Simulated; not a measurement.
Band gaps by level of theory, and what hangs on them

Gaps differ from one level of theory to the next, and quantities that depend exponentially on the gap inherit the difference many times over.

Diamond is included as a familiar case. T = 400 K, k_BT = 0.03447 eV. HSE06 is the comparison here, not the truth.

Data:

Methods, by column: the PBE gap: PBE, on the PBE cell; the HSE06 gap: HSE06, on the PBE cell. The D3 dispersion term is added in values of the rows SiO2 (CdI2 type).

The figures follow from the printed values by these rules: opening = HSE06 − PBE; ratio = HSE06/PBE; n_i ∝ exp(−E_g/2k_BT), so decades = opening/(2k_BT ln 10); edge shift = 1239.8 nm × (1/first gap − 1/last gap).

```
crystal             PBE gap (eV)  HSE06 gap (eV)  measured gap (eV)  opening (eV)  ratio  change in n_i (decades)  edge shift (nm)
------------------  ------------  --------------  -----------------  ------------  -----  -----------------------  ---------------
La2O3 (P-3m1)               3.83            5.29                  –         1.460   1.38                      9.2             89.3
diamond, reference          4.13            5.28               5.48         1.150   1.28                      7.2             65.4
SiO2 (CdI2 type)            6.14            8.12                  –         1.980   1.32                     12.5             49.2
HfO2 (P4₂/nmc)              4.67            6.31                  –         1.640   1.35                     10.3             69.0
TiO2 (anatase)              2.12            3.60               3.42         1.480   1.70                      9.3              240
```

Started from generated or typed cells, with no claim that the phase is known: SiO2 (CdI2 type). Runs started from generated or typed cells of the structure named: diamond; HfO2. Of the phases: diamond is metastable against graphite at zero pressure. Over 15 meV/atom above the lowest phase of their formula at hand: HfO2 (48 meV/atom, r²SCAN). Known as high-temperature phases, here as static cells: HfO2. Spin–orbit coupling is left out unless named; it moves the gap of La2O3, HfO2 by under 0.05 eV.

Worked example:

Arithmetic for La2O3:

1. gap opening: 5.29 − 3.83 = 1.460 eV
2. ratio: 5.29/3.83 = 1.38
3. change in n_i: 1.460/(2 × 0.03447 × 2.3026) = 9.2 decades
4. edge shift: 1239.8/3.83 − 1239.8/5.29 = 89.3 nm

Result:

By gap opening (highest first): SiO2 (CdI2 type) (1.980 ± 0.099), HfO2 (1.640 ± 0.099), TiO2 (1.480 ± 0.099) ≈ La2O3 (1.460 ± 0.099), diamond (1.150 ± 0.099). The ± follows from allowances picked for this note (PBE gap 0.07 eV, HSE06 gap 0.07 eV), carried to first order and added in quadrature; ≈ joins neighbours closer than their two ± added in quadrature.

The PBE gap, computed minus measured: diamond −1.35 eV, TiO2 −1.30 eV. The miss passes 2.5 times the allowance (10 % at least for gaps, and where none is set) for TiO2; the cause may lie in the method, in the phase or state computed, or in the measured entry. The HSE06 gap, computed minus measured: diamond −0.20 eV, TiO2 +0.18 eV.

Caveats:

All gaps of a row belong to one cell; the dearer levels use coarser meshes. Where several phases of a formula are at hand, those over 0.1 eV/atom above the lowest were not drawn (by r²SCAN where it compared them, else by the largest value; a layered or molecular lowest phase counts only with a dispersion term); other phases could lie lower still. Crystals of Pb, Bi, Tl or Hg, those whose gap spin–orbit coupling moves by over 0.3 eV, and those of Te, I or Sb with no such test at hand were not drawn. Rows were sampled with a lean to familiar crystals, related or not, whatever their agreement with measurement; tables with many equal figures were not kept. Limits of the draw: first gap over 0.2 eV; no magnets, V to Ni, Ru, Rh, Os or Ir; no unfamiliar magnets, and cubic perovskites only if shown or known to be stable. As a rule kept out of such tables: 4f compounds, open-shell compounds run without a Hubbard term, cells found unstable in the tests at hand, cells close to a higher symmetry, and runs set to a pressure or over 12 % in volume from the crystal's fullest run. A dash marks a value that is not given here.

A measured value of the kinds listed is shown where the reference table holds a checked lead value of that kind for the structure, not marked there as doubtful, approximate or recalled, whatever its agreement with ours; values from the Materials Project, the COD, web pages and sources after 2024 are not used, and direct gaps only where our runs find the gap direct. Measured values: diamond gap (0 K or low temperature), as given in arXiv:1206.3780. TiO2 gap (gap of extended states, from the Urbach tail; 0 K or low temperature), as given in Kang et al. 2010, arXiv:1006.4085. Differences from them hold thermal and zero-point effects unless the basis says static lattice.
